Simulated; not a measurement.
**AlH₃+ (doublet): correlated methods under varied settings at angle H2–Al1–H3 = 73.3°**

Aim: run AlH₃+ (doublet) at one geometry under a spread of methods and options, and see what each costs and gives.

Program: an electronic-structure code, Gaussian basis. Level of theory: the settings change from run to run. These are calculated values, not measurements.

11 further runs of the same task are left out: 4 for a known fault of the program, 5 that didn't finish, 2 set aside as unsound or not needed.

### Step 1. What is computed

The geometry derives from a PBE0/def2-TZVP stationary point (not a proven minimum). One angle is set to the value named; bond lengths are kept.

4 atoms, charge 1, spin multiplicity 2.

Atoms are counted from 1 here; the program's logs count them from 0.

Bond lengths: Al1–H2 1.560 Å, Al1–H3 1.560 Å. Angles: H2–Al1–H3 73.3°.

### Step 2. NEVPT2(1,6)/6-31G

in.yaml

```yaml
crystal:
  periodic: [false, false, false]
  atoms:
    - {symbol: Al, position_ang: [0.000000, -0.015607, 0.000000]}
    - {symbol: H, position_ang: [0.000000, 1.236282, -0.931431]}
    - {symbol: H, position_ang: [0.000000, 1.236282, 0.931431]}
    - {symbol: H, position_ang: [0.000000, -2.054779, 0.000000]}
basis:
  gaussian: {orbitals: 6-31G}
total_charge: 1
magnetization: {spin_polarized: false, initial_magnetization: 1}
hamiltonian: {pseudopotentials: {relativity: scalar}}
correlation: {method: sc_nevpt2, electrons: outside_noble_gas, active_space: {window: {electrons: 1, orbitals: 6}}}
scf: {lower_state_search: off}
```

On the command line:

```sh
dft run in.yaml --threads 1 --pin off --events-out ev --progress --plain --max-ram 2393MiB
```

Output:

```text
Functional definition: HF
  name "HF"
  cite "Fock, Z. Phys. 61, 126 (1930) doi:10.1007/BF01340294"
  parent pbe
  exchange = exact_x
  correlation = 0
these checks for a lower state are left out or cut short: stability, starts, cluster_reference, orbital_swaps, neighbouring_geometries, increment
234 factors; integrals over basis functions are off by at most 1.5e-4 eV
mean field evaluation 1: about -6627.4905 eV, gradient 6.3e0 eV
mean field evaluation 2: about -6627.4924 eV, gradient 6.3e0 eV
mean field evaluation 4: about -6627.8046 eV, gradient 2.2e-1 eV
mean field evaluation 8: about -6627.8047 eV, gradient 2.9e-6 eV
mean field -6627.80470202 eV, -243.5673303118 hartree, gradient 3.6e-6 eV, S^2 0.750000; 0 other end points of the search recorded, 0 dependent functions left out
reference -6627.80470202 eV, -243.5673303118 hartree; 8, 7 occupied and 11, 12 virtual orbitals, 234 factors
state -6627.80470202 eV, -243.5673303118 hartree
state -6627.80470202 eV, -243.5673303118 hartree; corrected -6628.99097125 eV, -243.6109249020 hartree
WARN: 5 active orbitals are nearly empty or full. The corrections depend on them more than the energy does, and are more stable in an active space without them
Total energy: -6628.99097125 eV, -243.6109249020 hartree
Relativity: scalar
Checks for a lower state left out: stability, starts, cluster_reference, orbital_swaps, neighbouring_geometries, increment
```

Wall time 0.24 s (1 thread of Arm Neoverse N1, shared host).

From the report: 2 determinants; active occupations 1.00, 0.00, 0.00, 0.00, 0.00, 0.00. The report marks this result as in doubt.

### Step 3. NEVPT4(SD)(1,3)/def2-mTZVP

in.yaml

```yaml
crystal:
  periodic: [false, false, false]
  atoms:
    - {symbol: Al, position_ang: [0.000000, -0.015607, 0.000000]}
    - {symbol: H, position_ang: [0.000000, 1.236282, -0.931431]}
    - {symbol: H, position_ang: [0.000000, 1.236282, 0.931431]}
    - {symbol: H, position_ang: [0.000000, -2.054779, 0.000000]}
basis:
  gaussian: {orbitals: def2-mTZVP}
total_charge: 1
magnetization: {spin_polarized: false, initial_magnetization: 1}
correlation: {method: fic_nevpt4_sd, electrons: outside_noble_gas, active_space: {window: {electrons: 1, orbitals: 3}, states: [{multiplicity: 2, weights: [1, 1, 1]}]}}
```

Launched as before.

Output, shortened:

```text
Functional definition: HF
  name "HF"
  cite "Fock, Z. Phys. 61, 126 (1930) doi:10.1007/BF01340294"
  parent pbe
[...]
516 factors; integrals over basis functions are off by at most 2.2e-7 eV
[...]
mean field -6618.08347133 eV, -243.2100816733 hartree, gradient 2.8e-6 eV, S^2 0.750000; 4 other end points of the search recorded, 0 dependent functions left out
reference -6618.08347133 eV, -243.2100816733 hartree; 8, 7 occupied and 23, 24 virtual orbitals, 516 factors
state -6617.70864764 eV, -243.1963071567 hartree
state -6610.77077245 eV, -242.9413449460 hartree
state -6609.65771801 eV, -242.9004409499 hartree
state -6617.70864764 eV, -243.1963071567 hartree; corrected -6620.04477877 eV, -243.2821583923 hartree
state -6610.77077245 eV, -242.9413449460 hartree; corrected -6613.84562434 eV, -243.0543436691 hartree
state -6609.65771801 eV, -242.9004409499 hartree; corrected -6608.23939661 eV, -242.8483186000 hartree
WARN: the results are in doubt because a perturber of the state at -6609.65771801 eV, -242.9004409499 hartree has the amplitude 6.19; its orbitals belong in the active space
Total energy: -6614.04326658 eV, -243.0616068871 hartree
In doubt: a perturber of the state at -6609.65771801 eV, -242.9004409499 hartree has the amplitude 6.19; its orbitals belong in the active space
```

It took 1.4 s on 1 thread of Arm Neoverse N1, shared host.

From the report: 2 determinants; active occupations (of the averaged states) 0.33, 0.33, 0.33. Mind the lines of doubt at the end of the log.

### Step 4. MP2 on UHF/def2-SVP

in.yaml

```yaml
crystal:
  periodic: [false, false, false]
  atoms:
    - {symbol: Al, position_ang: [0.000000, -0.015607, 0.000000]}
    - {symbol: H, position_ang: [0.000000, 1.236282, -0.931431]}
    - {symbol: H, position_ang: [0.000000, 1.236282, 0.931431]}
    - {symbol: H, position_ang: [0.000000, -2.054779, 0.000000]}
basis:
  gaussian: {orbitals: def2-SVP, point_charges: [{charge: -0.50, position_ang: [2.611, -0.750, 0.775]}]}
total_charge: 1
magnetization: {spin_polarized: true, initial_magnetization: 1}
correlation: {method: mp2, electrons: all}
```

The command is unchanged.

Output:

```text
Functional definition: HF
  name "HF"
  cite "Fock, Z. Phys. 61, 126 (1930) doi:10.1007/BF01340294"
  parent pbe
  exchange = exact_x
  correlation = 0
313 factors; integrals over basis functions are off by at most 1.6e-3 eV
mean field evaluation 1: about -6618.3099 eV, gradient 6.6e0 eV
mean field evaluation 2: about -6618.3121 eV, gradient 6.6e0 eV
mean field evaluation 4: about -6618.9060 eV, gradient 6.5e-1 eV
mean field evaluation 8: about -6618.9410 eV, gradient 2.0e-1 eV
mean field evaluation 16: about -6618.2209 eV, gradient 4.6e0 eV
mean field -6618.95122905 eV, -243.2419711815 hartree, gradient 2.5e-6 eV, S^2 0.880955; 3 other end points of the search recorded, 0 dependent functions left out
reference -6618.95122905 eV, -243.2419711815 hartree; 8, 7 occupied and 25, 26 virtual orbitals, 313 factors
second order -1.73908080 eV of doubles, -0.00000000 eV of singles
Total energy: -6620.69030985 eV, -243.3058812221 hartree
```

Wall time 0.33 s (1 thread of Arm Neoverse N1, shared host).

From the report: ⟨S²⟩ of the determinant 0.881 (pure doublet: 0.75).

### Step 5. CCSD/def2-mTZVP

in.yaml, as its differences from that of step 4:

```diff
@@ -8,5 +8,7 @@
 basis:
-  gaussian: {orbitals: def2-SVP, point_charges: [{charge: -0.50, position_ang: [2.611, -0.750, 0.775]}]}
+  gaussian: {orbitals: def2-mTZVP, fitting: {mean_field: def2-universal-jkfit}}
 total_charge: 1
 magnetization: {spin_polarized: true, initial_magnetization: 1}
-correlation: {method: mp2, electrons: all}
+hamiltonian: {xc: {name: PBE}}
+correlation: {method: ccsd, electrons: valence}
+accuracy: high
```

Launched as before.

Output, shortened:

```text
Functional definition: PBE
  name "PBE"
  cite "Perdew, Burke & Ernzerhof, Phys. Rev. Lett. 77, 3865 (1996) doi:10.1103/PhysRevLett.77.3865"
  parent pbe
[...]
182 factors; integrals over basis functions are off by at most 9.3e-1 eV
[...]
mean field -6629.30949177 eV, -243.6226303151 hartree, gradient 9.8e-9 eV, S^2 0.759644; 5 other end points of the search recorded, 0 dependent functions left out
5 core orbitals not correlated: weight in the atoms' cores, before any rotation towards them, 1.000 or more for the frozen orbitals, at most 0.000 for the correlated occupied ones
reference -6617.93212936 eV, -243.2045199583 hartree; 3, 2 occupied and 23, 24 virtual orbitals, 182 factors
second order -1.38236086 eV of doubles, -0.19258404 eV of singles
cycle   1  -1.90403139 eV  change   -3.3e-1 eV  update   6.0e-2
[...]
cycle  26  -2.13023146 eV  change  -3.2e-10 eV  update  1.3e-10
Total energy: -6620.06236081 eV, -243.2828045205 hartree
```

Wall time 6.5 s (1 thread of Arm Neoverse N1, shared host).

From the report: ⟨S²⟩ of the determinant 0.760 (pure doublet: 0.75); correlation -2.1302 eV; T1 0.021; largest double amplitude 0.15. The orbitals are Kohn-Sham ones, so correlation energy and T1 don't compare with those on Hartree-Fock orbitals.

### Step 6. CISDTQ/STO-3G

in.yaml

```yaml
crystal:
  periodic: [false, false, false]
  atoms:
    - {symbol: Al, position_ang: [0.000000, -0.015607, 0.000000]}
    - {symbol: H, position_ang: [0.000000, 1.236282, -0.931431]}
    - {symbol: H, position_ang: [0.000000, 1.236282, 0.931431]}
    - {symbol: H, position_ang: [0.000000, -2.054779, 0.000000]}
basis:
  gaussian: {orbitals: STO-3G}
total_charge: 1
magnetization: {spin_polarized: false, initial_magnetization: 1}
correlation: {active_space: {ras: {orbitals: [2, 1, 4], electrons: 5, max_holes: 4, max_particles: 4}, fixed_orbitals: true}}
output: {forces: true}
```

Same command.

Output, shortened:

```text
Functional definition: HF
  name "HF"
  cite "Fock, Z. Phys. 61, 126 (1930) doi:10.1007/BF01340294"
  parent pbe
[...]
129 factors; integrals over basis functions are off by at most 1.8e-5 eV
[...]
mean field -6539.86533458 eV, -240.3356181659 hartree, gradient 7.7e-6 eV, S^2 0.750000; 5 other end points of the search recorded, 0 dependent functions left out
reference -6539.86533458 eV, -240.3356181659 hartree; 8, 7 occupied and 4, 5 virtual orbitals, 129 factors
state -6542.20288117 eV, -240.4215214188 hartree
[...]
Total energy: -6542.20288117 eV, -240.4215214188 hartree
Atom 0 at     0.000000    -0.015607     0.000000 Å, force    -0.000000    -5.787846     0.000000 eV/Å
Atom 1 at     0.000000     1.236282    -0.931431 Å, force     0.000000     0.848222    -0.773177 eV/Å
Atom 2 at     0.000000     1.236282     0.931431 Å, force     0.000000     0.848222     0.773177 eV/Å
Atom 3 at     0.000000    -2.054779     0.000000 Å, force    -0.000000     4.091402    -0.000000 eV/Å
Dipole moment:    -0.000000     0.073158    -0.000000 e Å
```

Wall time 0.18 s (1 thread of Arm Neoverse N1, shared host).

From the report: 188 determinants.

### Step 7. CCSDT on ROHF/aug-cc-pVDZ

in.yaml

```yaml
crystal:
  periodic: [false, false, false]
  atoms:
    - {symbol: Al, position_ang: [0.000000, -0.015607, 0.000000]}
    - {symbol: H, position_ang: [0.000000, 1.236282, -0.931431]}
    - {symbol: H, position_ang: [0.000000, 1.236282, 0.931431]}
    - {symbol: H, position_ang: [0.000000, -2.054779, 0.000000]}
basis:
  gaussian: {orbitals: aug-cc-pVDZ}
total_charge: 1
magnetization: {spin_polarized: false, initial_magnetization: 1}
correlation: {method: ccsdt, electrons: outside_noble_gas, diis_vectors: 1}
scf: {lower_state_search: full}
```

Launched as before.

Output, shortened:

```text
Functional definition: HF
  name "HF"
  cite "Fock, Z. Phys. 61, 126 (1930) doi:10.1007/BF01340294"
  parent pbe
[...]
912 factors; integrals over basis functions are off by at most 2.3e-7 eV
[...]
mean field -6618.23000661 eV, -243.2154667454 hartree, gradient 1.2e-6 eV, S^2 0.750000; 8 other end points of the search recorded, 0 dependent functions left out
[...]
determinant -6618.23000661 eV, -243.2154667454 hartree, with singles and doubles -6620.89652780 eV, -243.3134595919 hartree
determinant -6617.00354741 eV, -243.1703952013 hartree, with singles and doubles -6619.34668985 eV, -243.2565040976 hartree
5 core orbitals not correlated: weight in the atoms' cores, before any rotation towards them, 1.000 or more for the frozen orbitals, at most 0.000 for the correlated occupied ones
reference -6618.23000661 eV, -243.2154667454 hartree; 3, 2 occupied and 46, 47 virtual orbitals, 912 factors
second order -1.80437061 eV of doubles, -0.13019062 eV of singles
cycle   1  -2.37937305 eV  change   -4.4e-1 eV  update   6.6e-2
[...]
cycle  31  -2.69829303 eV  change   -1.2e-7 eV  update   3.5e-7
Total energy: -6620.92829964 eV, -243.3146271854 hartree
```

Run time: 27 s. Hardware: 1 thread of Arm Neoverse N1, shared host; peak memory 0.25 GiB.

From the report: correlation -2.6983 eV; T1 0.032; largest double amplitude 0.14.

### Step 8. The runs in one table

Where basis and cores are those of an earlier FCI/aug-cc-pVDZ run (-6620.9302 eV), and the state is the same kind, the miss against it is given. † marks a result that the program doubts.

```
                                                level         correlated  functions  energy (eV)  from FCI (meV)    time
                 NEVPT2(1,6)/6-31G (relativity set) †  outside noble gas         19   -6628.9910                  0.24 s
NEVPT4(SD)(1,3)/def2-mTZVP (mean of several states) †  outside noble gas         31   -6614.0433                   1.4 s
          MP2 on UHF/def2-SVP (beside a point charge)                all         33   -6620.6903                  0.33 s
                    CCSD/def2-mTZVP (on PBE orbitals)            valence         31   -6620.0624                   6.5 s
                                        CISDTQ/STO-3G  outside noble gas         12   -6542.2029                  0.18 s
                            CCSDT on ROHF/aug-cc-pVDZ  outside noble gas         54   -6620.9283             1.9    27 s
```

### Step 9. Summary of results

```
quantity                            value
    runs                                6
quickest            CISDTQ/STO-3G, 0.18 s
 slowest  CCSDT on ROHF/aug-cc-pVDZ, 27 s
```

Total energies in different bases, with other cores or another treatment of relativity can't be set against each other. CCSDT on ROHF/aug-cc-pVDZ took 150 times as long as CISDTQ/STO-3G; the jobs differ in more than the method.
